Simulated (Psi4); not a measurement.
# PF3 (phosphorus trifluoride), step by step

Wanted: a geometry optimisation (singlet PF3, CAM-B3LYP/def2-SVPD), then a single-point energy (doublet [PF3]+, UCAM-B3LYP/def2-SVPD), then a geometry optimisation (doublet [PF3]+, UCAM-B3LYP/def2-SVPD), then a single-point energy (doublet [PF3]−, UCAM-B3LYP/def2-SVPD), then a geometry optimisation (doublet [PF3]−, UCAM-B3LYP/def2-SVPD) of F3P. 

The results are computed with Psi4 1.11.

**What was measured.**

NIST CCCBDB quotes, for the gas: dipole moment 1.03 D.

The runs below are set against these values where they give the same quantity.

## Step 1: Starting point

PF3 has 4 atoms, charge 0, and is taken as a singlet. As SMILES, `FP(F)F`. The coordinates come from a PBE0-D4/def2-TZVP relaxation. The run starts from this shape.

Bond lengths: F1–P2 1.572 Å, P2–F3 1.572 Å, P2–F4 1.572 Å. Angles: F1–P2–F3 97.6°, F1–P2–F4 97.6°, F3–P2–F4 97.6°.

## Step 2: A structure relaxation at CAM-B3LYP/def2-SVPD (density fitting) (run 1)

The input, run.py:

```python
import psi4

psi4.set_memory('1600 MB')
psi4.set_num_threads(1)
psi4.core.set_output_file('output.dat', False)

mol = psi4.geometry("""
0 1
F      0.834400    -0.663200     0.874500
P     -0.297500     0.314600     0.392300
F     -1.061900    -0.696500    -0.536900
F      0.525000     1.045200    -0.730000
symmetry c1
""")

e, wfn = psi4.optimize("cam-b3lyp/def2-SVPD", molecule=mol, return_wfn=True)
print(f'total energy {e:.8f} hartree = {e * 27.211386:.5f} eV')
mol.save_xyz_file('final.xyz', False)
```

Started as:

```sh
$ python run.py
```

output.dat:

```text
[...]
  Running in c1 symmetry.
[...]
  Nuclear repulsion =  190.762092500676346
[...]
  Multiplicity = 1
[...]
  Nalpha       = 21
  Nbeta        = 21
[...]
    Number of basis functions: 93
[...]
   @DF-RKS iter   1:  -640.50074611222976   -1.66391e-01   5.93506e-03 DIIS/ADIIS
[...]
   @DF-RKS iter   7:  -640.60319784075296   -1.36424e-12   1.97326e-09 DIIS
[...]
  @DF-RKS Final Energy:  -640.60319784075296
   => Energetics <=
    Nuclear Repulsion Energy =            186.8782105789197772
    One-Electron Energy =               -1260.0895972805328711
    Two-Electron Energy =                 473.7403506313309549
    DFT Exchange-Correlation Energy =     -41.1321617704709155
    Empirical Dispersion Energy =           0.0000000000000000
    VV10 Nonlocal Energy =                  0.0000000000000000
    Total Energy =                       -640.6031978407529550
[...]
 Multipole Moments:
 ------------------------------------------------------------------------------------
     Multipole            Electronic (a.u.)      Nuclear  (a.u.)        Total (a.u.)
 ------------------------------------------------------------------------------------
 L = 1.  Multiply by 2.5417464519 to convert [e a0] to [Debye]
 Dipole X            :         -0.1338988           -0.1645383           -0.2984371
 Dipole Y            :          0.1419048            0.1740369            0.3159417
 Dipole Z            :          0.1762086            0.2167883            0.3929969
 Magnitude           :                                                    0.5859440
[...]
  -Total Gradient:
     Atom            X                  Y                   Z
    ------   -----------------  -----------------  -----------------
       1       -0.000116010750    -0.000019470391    -0.000129953788
       2       -0.000012870593     0.000082776808    -0.000022334545
       3        0.000000706351     0.000034975434    -0.000105180758
       4       -0.000146258051     0.000145437817     0.000018991925
[...]
    Final optimized geometry and variables:
    Molecular point group: c1
    Full point group: C1
    Geometry (in Angstrom), charge = 0, multiplicity = 1:
    F            0.892544246292    -0.721221413282     0.831864459048
    P           -0.266281243655     0.281653349107     0.350840222662
    F           -1.036787230074    -0.755521348999    -0.603565030071
    F            0.578370620456     1.017553443759    -0.800286530372
[...]
```

On the terminal:

```text
Some dependencies such as QCElemental have not yet finished migration to pydantic v2. If issues are encountered please downgrade pydantic or upgrade QCElemental as appropriate
	Energy has increased in a minimization.
	Energy ratio indicates iffy step.
	Intrafrag trust radius decreased to   0.25.
	Energy has increased in a minimization.
	Energy ratio indicates iffy step.
	Intrafrag trust radius decreased to 0.0625.
	Previous geometry is closer to target in internal coordinates, so using that one.

	Best geometry has RMS(Delta(q)) = 2.39e-07

Optimizer: Optimization complete!
total energy -640.60319784 hartree = -17431.70089 eV
```

Wall time 39 s (1 thread of Intel Xeon Platinum 8259CL at 2.50GHz (Skylake/Cascade Lake), shared host); peak memory 0.54 GiB.

Steps, from the record of the run:

```
step  energy from the first frame kept (eV)  largest force (eV/Å)
   0                                 0.0000                2.1024
   1                                -0.0609                0.7095
   2                                -0.0680                0.0947
   3                                -0.0673                0.0178
   4                                -0.0673                0.0107
```

After the run. Bond lengths: F1–P2 1.606 Å, P2–F3 1.606 Å, P2–F4 1.606 Å. Angles: F1–P2–F3 96.9°, F1–P2–F4 97.0°, F3–P2–F4 97.0°.

## Step 3: The doublet cation: the energy at UCAM-B3LYP/def2-SVPD (density fitting) (run 2)

The input, calc.inp:

```
memory 1600 MB

molecule molecule1 {
  1 2
  F
  P 1 r2
  F 2 r3 1 a3
  F 2 r4 1 a4 3 d4

  r2 = 1.606243
  r3 = 1.606331
  a3 = 96.94126
  r4 = 1.606262
  a4 = 96.96653
  d4 = -97.9867
  symmetry c1
}

set basis def2-SVPD
set reference uks

result, w = energy('cam-b3lyp', return_wfn=True)
```

Started as:

```sh
$ psi4 -n 1 calc.inp calc.out
```

calc.out:

```text
[...]
  Running in c1 symmetry.
[...]
  Nuclear repulsion =  186.878257726918207
[...]
  Multiplicity = 2
[...]
  Nalpha       = 21
  Nbeta        = 20
[...]
    Number of basis functions: 93
[...]
   @DF-UKS iter   1:  -639.97693308835017    2.22229e-01   6.47364e-03 ADIIS/DIIS
[...]
   @DF-UKS iter   9:  -640.13908294778855   -4.72060e-08   7.16255e-07 DIIS
[...]
   @S^2 Observed:                7.550379595E-01
[...]
    Orbital Energies [Eh]
    ---------------------
    Alpha Occupied:
       1A    -77.711795     2A    -25.121979     3A    -25.121920
       4A    -25.121865     5A     -7.175453     6A     -5.344216
       7A     -5.342762     8A     -5.342760     9A     -1.643101
      10A     -1.587906    11A     -1.587807    12A     -1.066871
      13A     -0.934178    14A     -0.934102    15A     -0.909191
      16A     -0.855501    17A     -0.855442    18A     -0.814078
      19A     -0.813997    20A     -0.800037    21A     -0.762350
    Alpha Virtual:
      22A     -0.290726    23A     -0.290557    24A     -0.152830
      25A     -0.122839    26A     -0.040685    27A     -0.040659
[...]
  @DF-UKS Final Energy:  -640.13908294778855
   => Energetics <=
    Nuclear Repulsion Energy =            186.8782577269182070
    One-Electron Energy =               -1247.1168986059615236
    Two-Electron Energy =                 460.9609506755665507
    DFT Exchange-Correlation Energy =     -40.8613927443118499
    Empirical Dispersion Energy =           0.0000000000000000
    VV10 Nonlocal Energy =                  0.0000000000000000
    Total Energy =                       -640.1390829477885518
[...]
 Multipole Moments:
 ------------------------------------------------------------------------------------
     Multipole            Electronic (a.u.)      Nuclear  (a.u.)        Total (a.u.)
 ------------------------------------------------------------------------------------
 L = 1.  Multiply by 2.5417464519 to convert [e a0] to [Debye]
 Dipole X            :          0.7157078            0.2107071            0.9264149
 Dipole Y            :          0.6225653            0.1832284            0.8057937
 Dipole Z            :          0.5521627            0.1624460            0.7146087
 Magnitude           :                                                    1.4206385
[...]
```

Wall time 14 s (1 thread of Intel Xeon Platinum 8259CL at 2.50GHz (Skylake/Cascade Lake), shared host); peak memory 0.49 GiB.

## Step 4: The doublet cation: a structure relaxation at UCAM-B3LYP/def2-SVPD (density fitting) (run 3)

The input, f3p.xyz:

```xyz
4
F3P
F      0.852045    -0.678373     0.885247
P     -0.306780     0.324502     0.404223
F     -1.077286    -0.712673    -0.550182
F      0.537871     1.060402    -0.746904
```

The input, job.py:

```python
import psi4

psi4.set_memory('1600 MB')
psi4.set_num_threads(1)
psi4.set_output_file('psi4.out', False)

with open('f3p.xyz') as f:
    atoms = ''.join(f.readlines()[2:])
mol = psi4.geometry('1 2\n' + atoms + 'symmetry c1')

psi4.set_options({
    'basis': 'def2-SVPD',
    'reference': 'uks',
    'geom_maxiter': 50,
})

e_tot, wfn = psi4.optimize("cam-b3lyp", return_wfn=True)
print(f'total energy {e_tot:.8f} hartree = {e_tot * 27.211386:.5f} eV')
print(mol.to_string(dtype='xyz', units='Angstrom'))
for k, v in sorted(psi4.core.scalar_variables().items()):
    print(f'{k:45s} {v:18.10f}')
```

Started as:

```sh
$ python job.py
```

psi4.out:

```text
Psi4 1.11 release

gradient() will perform analytic gradient computation.

   => Loading Basis Set <=

    Name: DEF2-SVPD
    Role: ORBITAL
    Keyword: BASIS

         ---------------------------------------------------------
                                   SCF
                              UKS Reference
                        1 Threads,   1525 MiB Core
         ---------------------------------------------------------

  ==> Geometry <==

    Molecular point group: c1
    Full point group: C1

    Geometry (in Angstrom), charge = 1, multiplicity = 2:

[... 153 lines left out ...]
   @DF-UKS iter   4:  -640.13895814389878   -8.75690e-04   1.25232e-04 DIIS/ADIIS
[... 18 lines left out ...]
   @S^2 Expected:                7.500000000E-01
[... 60 lines left out ...]
    VV10 Nonlocal Energy =                  0.0000000000000000
[... 251 lines left out ...]
    Weights Tolerance      =       1.00E-15
[... 30 lines left out ...]
  Energy and wave function converged.
[... 68 lines left out ...]
    DFT Exchange-Correlation Energy =     -40.9382598886104319
[... 125 lines left out ...]
	  Convergence Criteria     1.00e-06 *    3.00e-04 *             o    1.20e-03 *             o
[... 4 lines left out ...]
Next Geometry in Ang
	Fragment 1 (Ang)

	    F   0.8687044050  -0.6892728469   0.9299838011
	    P  -0.1758679500   0.1876838882   0.2376067883
	    F  -1.1219379521  -0.7213207126  -0.5559022617
	    F   0.5408650303   1.1048941225  -0.7586451893

    Structure for next step:
    Molecular point group: c1
    Full point group: C1

    Geometry (in Angstrom), charge = 1, multiplicity = 2:

    F            0.868508348892    -0.689335084002     0.929375849808
    P           -0.176064006080     0.187621651125     0.236998837039
    F           -1.122134008186    -0.721382949736    -0.556510212943
    F            0.540668974151     1.104831885418    -0.759253140565

PsiException: Could not converge geometry optimization in 50 iterations.

[set-up sections that repeat, and orbital energies of the middle runs, are left out above]
```

On the terminal:

```text
psi4.driver.p4util.exceptions.OptimizationConvergenceError: Could not converge geometry optimization in 50 iterations.
```

Run time: 7.4 min. Hardware: 1 thread of Intel Xeon Platinum 8259CL at 2.50GHz (Skylake/Cascade Lake), shared host; peak memory 0.55 GiB.

The run stopped without converging.

## Step 5: The doublet anion: a single-point energy at UCAM-B3LYP/def2-SVPD (density fitting) (run 4)

The input, f3p.dat:

```
memory 1600 MB

molecule {
  -1 2
  F      0.852045    -0.678373     0.885247
  P     -0.306780     0.324502     0.404223
  F     -1.077286    -0.712673    -0.550182
  F      0.537871     1.060402    -0.746904
  units angstrom
  symmetry c1
}

set globals {
  basis     def2-SVPD
  reference uks
}

E, wfn = energy('cam-b3lyp', return_wfn=True)
print_variables()
```

Started as:

```sh
$ psi4 -n 1 f3p.dat f3p.out
```

f3p.out:

```text
[...]
  Running in c1 symmetry.
[...]
  Nuclear repulsion =  186.878232281053840
[...]
  Multiplicity = 2
[...]
  Nalpha       = 22
  Nbeta        = 21
[...]
    Number of basis functions: 93
[...]
   @DF-UKS iter   1:  -640.41379816542303   -2.14636e-01   6.51065e-03 ADIIS/DIIS
[...]
   @DF-UKS iter  24:  -640.54996574511244   -4.41501e-08   3.98557e-07 DIIS
[...]
   @S^2 Observed:                7.528296848E-01
[...]
    Orbital Energies [Eh]
    ---------------------
    Alpha Occupied:
       1A    -77.040752     2A    -24.573929     3A    -24.573713
       4A    -24.567315     5A     -6.516163     6A     -4.685573
       7A     -4.682878     8A     -4.678300     9A     -1.106489
      10A     -1.056543    11A     -1.053776    12A     -0.520453
      13A     -0.407158    14A     -0.406424    15A     -0.372988
      16A     -0.336933    17A     -0.336176    18A     -0.298344
      19A     -0.296481    20A     -0.285819    21A     -0.158524
      22A      0.091580
    Alpha Virtual:
      23A      0.235459    24A      0.238774    25A      0.284270
[...]
  @DF-UKS Final Energy:  -640.54996574511244
   => Energetics <=
    Nuclear Repulsion Energy =            186.8782322810538403
    One-Electron Energy =               -1270.6564677960734571
    Two-Electron Energy =                 484.5338895401961850
    DFT Exchange-Correlation Energy =     -41.3056197702891410
    Empirical Dispersion Energy =           0.0000000000000000
    VV10 Nonlocal Energy =                  0.0000000000000000
    Total Energy =                       -640.5499657451124449
[...]
 Multipole Moments:
 ------------------------------------------------------------------------------------
     Multipole            Electronic (a.u.)      Nuclear  (a.u.)        Total (a.u.)
 ------------------------------------------------------------------------------------
 L = 1.  Multiply by 2.5417464519 to convert [e a0] to [Debye]
 Dipole X            :          0.5386724           -0.1645381            0.3741343
 Dipole Y            :         -0.5473343            0.1740370           -0.3732973
 Dipole Z            :         -0.5525839            0.2167883           -0.3357956
 Magnitude           :                                                    0.6261677
[...]
```

Run time: 17 s. Hardware: 1 thread of Intel Xeon Platinum 8259CL at 2.50GHz (Skylake/Cascade Lake), shared host; peak memory 0.49 GiB.

## Step 6: The doublet anion: a structure relaxation at UCAM-B3LYP/def2-SVPD (density fitting) (run 5)

The input, f3p.py:

```python
import psi4

psi4.set_memory(1600000000)
psi4.set_num_threads(1)
psi4.core.set_output_file('f3p.out', False)

geom = psi4.geometry("""
-1 2
F
P 1 1.606243
F 2 1.606331 1 96.94126
F 2 1.606262 1 96.96653 3 -97.9867
symmetry c1
""")

psi4.set_options({
    'basis': 'def2-SVPD',
    'reference': 'uks',
    'geom_maxiter': 50,
})

result, w = psi4.optimize("cam-b3lyp", return_wfn=True)
print(f'cam-b3lyp energy: {result:.10f} Eh')
geom.save_xyz_file('final.xyz', False)
for k, v in sorted(psi4.core.scalar_variables().items()):
    print(f'{k:45s} {v:18.10f}')
```

Started as:

```sh
$ python f3p.py
```

f3p.out:

```text
[...]
  Running in c1 symmetry.
[...]
  Nuclear repulsion =  186.878257726918207
[...]
  Multiplicity = 2
[...]
  Nalpha       = 22
  Nbeta        = 21
[...]
    Number of basis functions: 93
[...]
   @DF-UKS iter   1:  -640.41379824208855   -2.14636e-01   6.51065e-03 ADIIS/DIIS
[...]
   @DF-UKS iter   8:  -640.61101520667705   -5.45697e-12   5.57940e-09 DIIS
[...]
   @S^2 Observed:                7.587477126E-01
[...]
  @DF-UKS Final Energy:  -640.61101520667705
   => Energetics <=
    Nuclear Repulsion Energy =            169.1306095219809720
    One-Electron Energy =               -1236.8189869444795477
    Two-Electron Energy =                 468.3133487324755606
    DFT Exchange-Correlation Energy =     -41.2359865166539450
    Empirical Dispersion Energy =           0.0000000000000000
    VV10 Nonlocal Energy =                  0.0000000000000000
    Total Energy =                       -640.6110152066770524
[...]
 Multipole Moments:
 ------------------------------------------------------------------------------------
     Multipole            Electronic (a.u.)      Nuclear  (a.u.)        Total (a.u.)
 ------------------------------------------------------------------------------------
 L = 1.  Multiply by 2.5417464519 to convert [e a0] to [Debye]
 Dipole X            :          0.0001446            0.0002218            0.0003664
 Dipole Y            :          0.0059610            0.0002522            0.0062132
 Dipole Z            :         -0.2590769            0.2540930           -0.0049839
 Magnitude           :                                                    0.0079735
[...]
  -Total Gradient:
     Atom            X                  Y                   Z
    ------   -----------------  -----------------  -----------------
       1        0.000001895932    -0.000023849125     0.000007772854
       2        0.000016063615     0.000300063402     0.000061685446
       3       -0.000007201462    -0.000125286701     0.000003162225
       4       -0.000007027926    -0.000149236187     0.000044973819
[...]
    Final optimized geometry and variables:
    Molecular point group: c1
    Full point group: C1
    Geometry (in Angstrom), charge = -1, multiplicity = 2:
    F
    P             1    1.671692
    F             2    1.817007      1   86.313556
    F             2    1.815039      1   86.350480      3 -179.947428
[...]
```

Wall time 5.7 min (1 thread of Intel Xeon Platinum 8259CL at 2.50GHz (Skylake/Cascade Lake), shared host); peak memory 0.55 GiB.

Steps, from the record of the run:

```
step  energy from the first frame kept (eV)  largest force (eV/Å)
   0                                 0.0000                7.5852
   2                                -0.7209                2.3788
   4                                -1.0657                0.3502
   6                                -1.0851                0.3551
   8                                -1.1146                0.4506
  10                                -0.8161                2.4101
  12                                -1.0894                1.6607
  14                                -1.6054                0.5858
  16                                -1.5567                1.1504
  18                                -1.6394                0.4866
  20                                -1.6469                0.3761
  22                                -1.6470                0.3772
  24                                -1.6583                0.0956
  26                                -1.6608                0.0378
  28                                -1.6612                0.0201
  29                                -1.6612                0.0158
```

After the run. Bond lengths: F1–P2 1.672 Å, P2–F3 1.817 Å, P2–F4 1.815 Å. Angles: F1–P2–F3 86.3°, F1–P2–F4 86.4°, F3–P2–F4 172.7°.

## Step 7: Summary of results

```
                                                              quantity                      value
                   run 1, CAM-B3LYP/def2-SVPD: total energy at the end              -640.60320 Eh
                             run 1, CAM-B3LYP/def2-SVPD: dipole moment                     1.49 D
                               run 1, CAM-B3LYP/def2-SVPD: HOMO energy                  -11.14 eV
                               run 1, CAM-B3LYP/def2-SVPD: LUMO energy                    0.38 eV
                             run 1, CAM-B3LYP/def2-SVPD: HOMO–LUMO gap                   11.53 eV
                                   doublet cation, run 2: total energy              -640.13908 Eh
             doublet cation, run 2: HOMO energy (highest over α and β)                  -20.74 eV
              doublet cation, run 2: LUMO energy (lowest over α and β)                  -14.12 eV
                                           doublet cation, run 2: ⟨S²⟩                      0.755
                                    doublet anion, run 4: total energy              -640.54997 Eh
              doublet anion, run 4: HOMO energy (highest over α and β)                    2.49 eV
               doublet anion, run 4: LUMO energy (lowest over α and β)                    6.41 eV
                                            doublet anion, run 4: ⟨S²⟩                      0.753
                         doublet anion, run 5: total energy at the end              -640.61102 Eh
              doublet anion, run 5: HOMO energy (highest over α and β)                   -1.70 eV
               doublet anion, run 5: LUMO energy (lowest over α and β)                    4.58 eV
                                            doublet anion, run 5: ⟨S²⟩                      0.759
                                                 doublet cation, run 3  no result (not converged)
adiabatic electron affinity (to the doublet anion, no zero-point term)                   0.213 eV
```

**Reading.** The adiabatic electron affinity (to the doublet anion, no zero-point term) is 0.21 eV (4.9 kcal/mol). The optimisation (run 1, CAM-B3LYP/def2-SVPD) took 5 steps and changed the energy by -0.067 eV. At CAM-B3LYP/def2-SVPD: The measured dipole moment is 1.03 D (NIST CCCBDB); the computed value is 0.46 D (45 %) too high. The HOMO (doublet anion, run 4) lies at positive energy, 2.49 eV; only total energies tell whether the electron is bound. The optimisation (doublet anion, run 5) took 30 steps and changed the energy by -1.661 eV. 1 of the 5 runs did not end normally.
